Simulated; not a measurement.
# BH4 (doublet): correlated methods under varied settings at distance B1–H5 = 4.208 Å

What do other methods and options give for BH4 (doublet) at this geometry, and how long do they take?

The runs use an electronic-structure code, Gaussian basis; the settings change from run to run.

21 further runs of the same task are left out: 13 that didn't finish, 8 set aside as unsound or not needed.

## (1) The system

The geometry derives from a PBE0/def2-TZVP stationary point (not a proven minimum). One bond is set to the value named and the two fragments are kept rigid.

5 atoms, charge 0, spin multiplicity 2.

Atoms are counted from 1 here; the program's logs count them from 0.

Bond lengths: B1–H2 1.220 Å, B1–H3 1.220 Å, B1–H4 1.220 Å. Angles: H2–B1–H3 96.8°, H2–B1–H4 96.8°, H3–B1–H4 139.9°.

## (2) CASSCF(5,3)/STO-3G

Input file in.yaml:

```yaml
crystal:
  periodic: [false, false, false]
  atoms:
    - {symbol: B, position_ang: [-0.070233, 0.135236, 0.133943]}
    - {symbol: H, position_ang: [0.344452, 0.947731, 0.944596]}
    - {symbol: H, position_ang: [-0.494560, -0.672458, 0.944404]}
    - {symbol: H, position_ang: [-0.483045, 0.943882, -0.681500]}
    - {symbol: H, position_ang: [1.386461, -2.669672, -2.644149]}
basis:
  gaussian: {orbitals: STO-3G}
magnetization: {spin_polarized: false, initial_magnetization: 1}
correlation: {active_space: {window: {electrons: 5, orbitals: 3}}}
```

Started as:

```bash
$ dft run in.yaml --threads 1 --pin off --events-out ev --progress --plain --max-ram 2393MiB
```

Output:

```text
Functional definition: HF
  name "HF"
  cite "Fock, Z. Phys. 61, 126 (1930) doi:10.1007/BF01340294"
  parent pbe
  exchange = exact_x
  correlation = 0
108 factors; integrals over basis functions are off by at most 4.6e-5 eV
mean field evaluation 1: about -719.5573 eV, gradient 1.2e1 eV
mean field evaluation 2: about -719.5631 eV, gradient 1.2e1 eV
mean field evaluation 4: about -720.2744 eV, gradient 6.5e-1 eV
mean field evaluation 8: about -720.2774 eV, gradient 1.5e-2 eV
mean field -720.27735546 eV, -26.4697045916 hartree, gradient 6.4e-7 eV, S^2 0.750000; 0 other end points of the search recorded, 0 dependent functions left out
reference -720.27735546 eV, -26.4697045916 hartree; 5, 4 occupied and 4, 5 virtual orbitals, 108 factors
state -720.27735546 eV, -26.4697045916 hartree
Total energy: -720.27735546 eV, -26.4697045916 hartree
```

Wall time 0.06 s (1 thread of Arm Neoverse V2, shared host).

From the report: 3 determinants; active occupations 2.00, 2.00, 1.00. With so small a space the active step adds no correlation: the energy is the mean field's.

## (3) MP2 on ROHF/6-31G

in.yaml: that of step 2 with these lines changed.

```diff
@@ -9,4 +9,4 @@
 basis:
-  gaussian: {orbitals: STO-3G}
+  gaussian: {orbitals: 6-31G}
 magnetization: {spin_polarized: false, initial_magnetization: 1}
-correlation: {active_space: {window: {electrons: 5, orbitals: 3}}}
+correlation: {method: mp2, electrons: all}
```

The command is unchanged.

Output:

```text
Functional definition: HF
  name "HF"
  cite "Fock, Z. Phys. 61, 126 (1930) doi:10.1007/BF01340294"
  parent pbe
  exchange = exact_x
  correlation = 0
254 factors; integrals over basis functions are off by at most 2.6e-4 eV
mean field evaluation 1: about -729.3238 eV, gradient 9.9e0 eV
mean field evaluation 2: about -729.3200 eV, gradient 9.9e0 eV
mean field evaluation 4: about -729.8925 eV, gradient 7.1e-1 eV
mean field evaluation 8: about -729.8997 eV, gradient 1.3e-3 eV
mean field -729.89965943 eV, -26.8233177404 hartree, gradient 2.3e-6 eV, S^2 0.750000; 0 other end points of the search recorded, 0 dependent functions left out
mean field evaluation 16: about -729.9002 eV, gradient 6.5e-2 eV
reference -729.89965943 eV, -26.8233177404 hartree; 5, 4 occupied and 12, 13 virtual orbitals, 254 factors
second order -1.60911376 eV of doubles, -0.00000218 eV of singles
Total energy: -731.50877537 eV, -26.8824516605 hartree
```

Run time: 0.09 s. Hardware: 1 thread of Arm Neoverse V2, shared host.

## (4) MRCISD+Q(3,2)/6-31G

in.yaml: that of step 3 with these lines changed.

```diff
@@ -11,2 +11,2 @@
 magnetization: {spin_polarized: false, initial_magnetization: 1}
-correlation: {method: mp2, electrons: all}
+correlation: {method: fic_mrcisd_q, electrons: valence, active_space: {window: {electrons: 3, orbitals: 2}}}
```

The command is unchanged.

Output (excerpt; [...] marks lines left out):

```text
Functional definition: HF
  name "HF"
  cite "Fock, Z. Phys. 61, 126 (1930) doi:10.1007/BF01340294"
  parent pbe
[...]
254 factors; integrals over basis functions are off by at most 2.6e-4 eV
[...]
mean field -729.89965943 eV, -26.8233177404 hartree, gradient 2.3e-6 eV, S^2 0.750000; 0 other end points of the search recorded, 0 dependent functions left out
reference -729.89965943 eV, -26.8233177404 hartree; 5, 4 occupied and 12, 13 virtual orbitals, 254 factors
state -729.89965943 eV, -26.8233177404 hartree
contracted CI cycle   1: correlation 0.00000000 eV, 0.0000000000 hartree, residual 1.02e1 eV
contracted CI cycle   2: correlation -1.97976470 eV, -0.0727550108 hartree, residual 1.59e0 eV
contracted CI cycle   3: correlation -2.04523206 eV, -0.0751608918 hartree, residual 4.11e-1 eV
contracted CI cycle   4: correlation -2.04904628 eV, -0.0753010618 hartree, residual 1.04e-1 eV
contracted CI cycle   5: correlation -2.04931310 eV, -0.0753108673 hartree, residual 3.19e-2 eV
contracted CI cycle   6: correlation -2.04933539 eV, -0.0753116865 hartree, residual 1.14e-2 eV
contracted CI cycle   7: correlation -2.04933942 eV, -0.0753118345 hartree, residual 4.70e-3 eV
contracted CI cycle   8: correlation -2.04934020 eV, -0.0753118632 hartree, residual 1.68e-3 eV
contracted CI cycle   9: correlation -2.04934027 eV, -0.0753118659 hartree, residual 6.63e-4 eV
state -729.89965943 eV, -26.8233177404 hartree; corrected -732.04548968 eV, -26.9021755474 hartree
WARN: 1 active orbitals are nearly empty or full. The corrections depend on them more than the energy does, and are more stable in an active space without them
Total energy: -732.04548968 eV, -26.9021755474 hartree
```

Wall time 0.18 s (1 thread of Arm Neoverse V2, shared host).

From the report: 2 determinants; active occupations 2.00, 1.00. The report marks this result as in doubt.

## (5) CASCI(1,5)/6-31G

in.yaml: that of step 4 with these lines changed.

```diff
@@ -11,2 +11,5 @@
 magnetization: {spin_polarized: false, initial_magnetization: 1}
-correlation: {method: fic_mrcisd_q, electrons: valence, active_space: {window: {electrons: 3, orbitals: 2}}}
+correlation: {active_space: {window: {electrons: 1, orbitals: 5}, fixed_orbitals: true, states: [{multiplicity: 2, weights: [1, 1]}]}}
+accuracy: high
+scf: {lower_state_search: light}
+output: {forces: true}
```

Same command.

Output (excerpt; [...] marks lines left out):

```text
Functional definition: HF
  name "HF"
  cite "Fock, Z. Phys. 61, 126 (1930) doi:10.1007/BF01340294"
  parent pbe
[...]
397 factors; integrals over basis functions are off by at most 6.0e-9 eV
[...]
mean field -729.89966092 eV, -26.8233177951 hartree, gradient 1.7e-8 eV, S^2 0.750000; 0 other end points of the search recorded, 0 dependent functions left out
reference -729.89966092 eV, -26.8233177951 hartree; 5, 4 occupied and 12, 13 virtual orbitals, 397 factors
state -729.89966092 eV, -26.8233177951 hartree
state -718.26514602 eV, -26.3957572585 hartree
[...]
Total energy: -724.08240347 eV, -26.6095375268 hartree
Atom 0 at    -0.070233     0.135236     0.133943 Å, force    -0.400485     2.272350     2.256147 eV/Å
Atom 1 at     0.344452     0.947731     0.944596 Å, force     1.194430    -0.168123    -0.158675 eV/Å
Atom 2 at    -0.494560    -0.672458     0.944404 Å, force    -0.324196    -0.793114    -1.602682 eV/Å
Atom 3 at    -0.483045     0.943882    -0.681500 Å, force    -0.329981    -1.605017    -0.785975 eV/Å
Atom 4 at     1.386461    -2.669672    -2.644149 Å, force    -0.139768     0.293904     0.291185 eV/Å
Dipole moment:     0.746619    -1.442935    -1.429159 e Å
```

Run time: 0.15 s. Hardware: 1 thread of Arm Neoverse V2, shared host.

From the report: 4 determinants; active occupations (of the averaged states) 0.50, 0.50, 0.00, 0.00, 0.00.

## (6) CCSD(T)/6-31G

in.yaml: that of step 5 with these lines changed.

```diff
@@ -11,5 +11,3 @@
 magnetization: {spin_polarized: false, initial_magnetization: 1}
-correlation: {active_space: {window: {electrons: 1, orbitals: 5}, fixed_orbitals: true, states: [{multiplicity: 2, weights: [1, 1]}]}}
-accuracy: high
-scf: {lower_state_search: light}
-output: {forces: true}
+hamiltonian: {xc: {name: PBE0}}
+correlation: {method: ccsd_t, electrons: outside_noble_gas}
```

Same command.

Output (excerpt; [...] marks lines left out):

```text
Functional definition: PBE0
  name "PBE0"
  cite "Adamo & Barone, J. Chem. Phys. 110, 6158 (1999) doi:10.1063/1.478522"
  cite "Perdew, Burke & Ernzerhof, Phys. Rev. Lett. 77, 3865 (1996) doi:10.1103/PhysRevLett.77.3865"
  parent pbe
[...]
254 factors; integrals over basis functions are off by at most 2.6e-4 eV
[...]
mean field -734.81274094 eV, -27.0038701555 hartree, gradient 8.7e-6 eV, S^2 0.750000; 0 other end points of the search recorded, 0 dependent functions left out
1 core orbitals not correlated: weight in the atoms' cores, before any rotation towards them, 1.000 or more for the frozen orbitals, at most 0.000 for the correlated occupied ones
reference -729.84900074 eV, -26.8214560677 hartree; 4, 3 occupied and 12, 13 virtual orbitals, 254 factors
second order -1.59260958 eV of doubles, -0.03606801 eV of singles
cycle   1  -1.98379431 eV  change   -3.6e-1 eV  update   4.4e-2
[...]
cycle   9  -2.14103767 eV  change   -1.9e-6 eV  update   4.8e-6
perturbative correction -0.02552089 eV, -0.0009378755 hartree
Total energy: -732.01555930 eV, -26.9010756262 hartree
```

It took 0.81 s on 1 thread of Arm Neoverse V2, shared host.

From the report: correlation -2.1666 eV; T1 0.009; largest double amplitude 0.06. The orbitals are Kohn-Sham ones, so correlation energy and T1 don't compare with those on Hartree-Fock orbitals.

## (7) BCCD on UHF/6-31G*

in.yaml: that of step 6 with these lines changed.

```diff
@@ -9,5 +9,7 @@
 basis:
-  gaussian: {orbitals: 6-31G}
-magnetization: {spin_polarized: false, initial_magnetization: 1}
-hamiltonian: {xc: {name: PBE0}}
-correlation: {method: ccsd_t, electrons: outside_noble_gas}
+  gaussian: {orbitals: "6-31G*"}
+magnetization: {spin_polarized: true, initial_magnetization: 1}
+correlation: {method: bccd, electrons: valence, diis_vectors: 4}
+accuracy: high
+scf: {omitted_lower_state_checks: [cluster_reference]}
+output: {forces: true}
```

Same command.

Output (excerpt; [...] marks lines left out):

```text
Functional definition: HF
  name "HF"
  cite "Fock, Z. Phys. 61, 126 (1930) doi:10.1007/BF01340294"
  parent pbe
[...]
467 factors; integrals over basis functions are off by at most 2.3e-9 eV
[...]
mean field -730.24662261 eV, -26.8360684019 hartree, gradient 3.0e-8 eV, S^2 0.750000; 0 other end points of the search recorded, 0 dependent functions left out
1 core orbitals not correlated: weight in the atoms' cores, before any rotation towards them, 1.000 or more for the frozen orbitals, at most 0.000 for the correlated occupied ones
reference -730.24662261 eV, -26.8360684019 hartree; 4, 3 occupied and 18, 19 virtual orbitals, 467 factors
second order -2.11243263 eV of doubles, -0.00000000 eV of singles
cycle   1  -2.51817445 eV  change   -4.1e-1 eV  update   4.7e-2
[...]
cycle  24  -2.67963424 eV  change   1.1e-10 eV  update  8.4e-10
[...]
Total energy: -732.92625685 eV, -26.9345431439 hartree
Atom 0 at    -0.070233     0.135236     0.133943 Å, force    -1.663934     3.023580     2.994010 eV/Å
Atom 1 at     0.344452     0.947731     0.944596 Å, force     1.272382    -0.279008    -0.268355 eV/Å
Atom 2 at    -0.494560    -0.672458     0.944404 Å, force     0.198541    -1.046129    -1.692691 eV/Å
Atom 3 at    -0.483045     0.943882    -0.681500 Å, force     0.193881    -1.700223    -1.034727 eV/Å
Atom 4 at     1.386461    -2.669672    -2.644149 Å, force    -0.000870     0.001780     0.001763 eV/Å
Dipole moment:     0.089788    -0.073780    -0.072710 e Å
Checks for a lower state left out: cluster_reference
```

Wall time 0.99 s (1 thread of Arm Neoverse V2, shared host).

From the report: ⟨S²⟩ of the determinant 0.750 (pure doublet: 0.75); correlation -2.6796 eV; largest double amplitude 0.05.

## (8) CCSDT(Q) on UHF/6-31G*

in.yaml: that of step 7 with these lines changed.

```diff
@@ -9,7 +9,4 @@
 basis:
-  gaussian: {orbitals: "6-31G*"}
+  gaussian: {orbitals: "6-31G*", point_charges: [{charge: -1.00, position_ang: [4.496, 0.107, -0.302]}]}
 magnetization: {spin_polarized: true, initial_magnetization: 1}
-correlation: {method: bccd, electrons: valence, diis_vectors: 4}
-accuracy: high
-scf: {omitted_lower_state_checks: [cluster_reference]}
-output: {forces: true}
+correlation: {method: ccsdt_q, electrons: outside_noble_gas}
```

Same command.

Output (excerpt; [...] marks lines left out):

```text
Functional definition: HF
  name "HF"
  cite "Fock, Z. Phys. 61, 126 (1930) doi:10.1007/BF01340294"
  parent pbe
[...]
434 factors; integrals over basis functions are off by at most 1.5e-7 eV
[...]
mean field -730.39421960 eV, -26.8414924915 hartree, gradient 1.4e-6 eV, S^2 0.750000; 1 other end points of the search recorded, 0 dependent functions left out
determinant -730.39421960 eV, -26.8414924915 hartree, with singles and doubles -733.06201371 eV, -26.9395321165 hartree
determinant -727.18141586 eV, -26.7234241316 hartree, with singles and doubles -729.60428116 eV, -26.8124627892 hartree
1 core orbitals not correlated: weight in the atoms' cores, before any rotation towards them, 1.000 or more for the frozen orbitals, at most 0.000 for the correlated occupied ones
reference -730.39421960 eV, -26.8414924915 hartree; 4, 3 occupied and 18, 19 virtual orbitals, 434 factors
second order -2.10172406 eV of doubles, -0.00000000 eV of singles
cycle   1  -2.50138283 eV  change   -4.0e-1 eV  update   5.0e-2
[...]
cycle  16  -2.72028847 eV  change   -4.6e-7 eV  update   2.4e-7
perturbative correction -0.00004525 eV, -0.0000016631 hartree
Total energy: -733.11455333 eV, -26.9414629119 hartree
```

Run time: 1.2 s. Hardware: 1 thread of Arm Neoverse V2, shared host.

From the report: ⟨S²⟩ of the determinant 0.750 (pure doublet: 0.75); correlation -2.7203 eV; T1 0.009; largest double amplitude 0.05.

## (9) CCSDT(Q)/6-31G

in.yaml: that of step 8 with these lines changed.

```diff
@@ -9,4 +9,6 @@
 basis:
-  gaussian: {orbitals: "6-31G*", point_charges: [{charge: -1.00, position_ang: [4.496, 0.107, -0.302]}]}
-magnetization: {spin_polarized: true, initial_magnetization: 1}
-correlation: {method: ccsdt_q, electrons: outside_noble_gas}
+  gaussian: {orbitals: 6-31G}
+magnetization: {spin_polarized: false, initial_magnetization: 1}
+hamiltonian: {xc: {name: r2SCAN}}
+correlation: {method: ccsdt_q, electrons: valence}
+scf: {lower_state_search: off}
```

The command is unchanged.

Output (excerpt; [...] marks lines left out):

```text
Functional definition: r2SCAN
  name "r2SCAN"
  cite "Furness, Kaplan, Ning, Perdew & Sun, J. Phys. Chem. Lett. 11, 8208 (2020) doi:10.1021/acs.jpclett.0c02405"
  cite "Furness, Kaplan, Ning, Perdew & Sun, J. Phys. Chem. Lett. 11, 9248 (2020) doi:10.1021/acs.jpclett.0c03077"
  parent r2scan
[...]
381 factors; integrals over basis functions are off by at most 8.1e-8 eV
[...]
mean field -735.29737683 eV, -27.0216801959 hartree, gradient 4.6e-7 eV, S^2 0.750000; 0 other end points of the search recorded, 0 dependent functions left out
1 core orbitals not correlated: weight in the atoms' cores, before any rotation towards them, 1.000 or more for the frozen orbitals, at most 0.000 for the correlated occupied ones
reference -729.84809527 eV, -26.8214227924 hartree; 4, 3 occupied and 12, 13 virtual orbitals, 381 factors
second order -1.59319784 eV of doubles, -0.03391240 eV of singles
cycle   1  -1.98539266 eV  change   -3.6e-1 eV  update   4.6e-2
[...]
cycle  14  -2.17550857 eV  change    1.4e-7 eV  update   8.4e-7
perturbative correction -0.00038960 eV, -0.0000143176 hartree
Total energy: -732.02399345 eV, -26.9013855754 hartree
Checks for a lower state left out: stability, starts, cluster_reference, orbital_swaps, neighbouring_geometries, increment
```

Wall time 2.3 s (1 thread of Arm Neoverse V2, shared host).

From the report: correlation -2.1759 eV; T1 0.010; largest double amplitude 0.06. The orbitals are Kohn-Sham ones, so correlation energy and T1 don't compare with those on Hartree-Fock orbitals.

## (10) CCSDT/6-31G

in.yaml: that of step 9 with these lines changed.

```diff
@@ -10,5 +10,5 @@
   gaussian: {orbitals: 6-31G}
-magnetization: {spin_polarized: false, initial_magnetization: 1}
+magnetization: {spin_polarized: true, initial_magnetization: 1}
 hamiltonian: {xc: {name: r2SCAN}}
-correlation: {method: ccsdt_q, electrons: valence}
-scf: {lower_state_search: off}
+correlation: {method: ccsdt, electrons: all, diis_vectors: 1}
+output: {forces: true}
```

Same command.

Output (excerpt; [...] marks lines left out):

```text
Functional definition: r2SCAN
  name "r2SCAN"
  cite "Furness, Kaplan, Ning, Perdew & Sun, J. Phys. Chem. Lett. 11, 8208 (2020) doi:10.1021/acs.jpclett.0c02405"
  cite "Furness, Kaplan, Ning, Perdew & Sun, J. Phys. Chem. Lett. 11, 9248 (2020) doi:10.1021/acs.jpclett.0c03077"
  parent r2scan
[...]
381 factors; integrals over basis functions are off by at most 8.1e-8 eV
[...]
mean field -735.29738657 eV, -27.0216805538 hartree, gradient 7.5e-6 eV, S^2 0.750005; 0 other end points of the search recorded, 0 dependent functions left out
reference -729.84808735 eV, -26.8214225012 hartree; 5, 4 occupied and 12, 13 virtual orbitals, 381 factors
second order -1.62703696 eV of doubles, -0.04613041 eV of singles
cycle   1  -2.02959186 eV  change   -3.6e-1 eV  update   4.6e-2
[...]
cycle  17  -2.21939321 eV  change    2.1e-8 eV  update   1.1e-6
[...]
Total energy: -732.06748055 eV, -26.9029836972 hartree
Atom 0 at    -0.070233     0.135236     0.133943 Å, force    -1.543089     2.836177     2.808565 eV/Å
Atom 1 at     0.344452     0.947731     0.944596 Å, force     1.372387    -0.087437    -0.077203 eV/Å
Atom 2 at    -0.494560    -0.672458     0.944404 Å, force     0.087035    -1.202651    -1.540229 eV/Å
Atom 3 at    -0.483045     0.943882    -0.681500 Å, force     0.084575    -1.547905    -1.192932 eV/Å
Atom 4 at     1.386461    -2.669672    -2.644149 Å, force    -0.000908     0.001816     0.001799 eV/Å
Dipole moment:     0.095515    -0.077492    -0.076360 e Å
```

Wall time 3.5 s (1 thread of Arm Neoverse V2, shared host).

From the report: ⟨S²⟩ of the determinant 0.750 (pure doublet: 0.75); correlation -2.2194 eV; T1 0.009; largest double amplitude 0.06. The orbitals are Kohn-Sham ones, so correlation energy and T1 don't compare with those on Hartree-Fock orbitals.

## (11) The runs in one table

Where basis and cores are those of an earlier FCI/6-31G run (-732.0367 eV), and the state is the same kind, the miss against it is given. † marks a result that the program doubts.

| level | correlated | functions | energy (eV) | from FCI (meV) | time |
| --- | --- | --- | --- | --- | --- |
| CASSCF(5,3)/STO-3G |  | 9 | -720.2774 |  | 0.06 s |
| MP2 on ROHF/6-31G | all | 17 | -731.5088 |  | 0.09 s |
| MRCISD+Q(3,2)/6-31G † | valence | 17 | -732.0455 |  | 0.18 s |
| CASCI(1,5)/6-31G (mean of several states) |  | 17 | -724.0824 |  | 0.15 s |
| CCSD(T)/6-31G (on PBE0 orbitals) | outside noble gas | 17 | -732.0156 | 21.1 | 0.81 s |
| BCCD on UHF/6-31G* | valence | 23 | -732.9263 |  | 0.99 s |
| CCSDT(Q) on UHF/6-31G* (beside a point charge) | outside noble gas | 23 | -733.1146 |  | 1.2 s |
| CCSDT(Q)/6-31G (on r2SCAN orbitals) | valence | 17 | -732.0240 | 12.7 | 2.3 s |
| CCSDT/6-31G (on r2SCAN orbitals) | all | 17 | -732.0675 |  | 3.5 s |

## (12) Summary of results

```
quantity                                    value
    runs                                        9
quickest               CASSCF(5,3)/STO-3G, 0.06 s
 slowest  CCSDT/6-31G (on r2SCAN orbitals), 3.5 s
```

In words: Total energies in different bases, with other cores or another treatment of relativity can't be set against each other. CCSDT/6-31G (on r2SCAN orbitals) took 58 times as long as CASSCF(5,3)/STO-3G; the jobs differ in more than the method. Among the correlated runs with a miss given, it spans +13 to +21 meV. Cores frozen from Kohn-Sham orbitals shift the total energy.
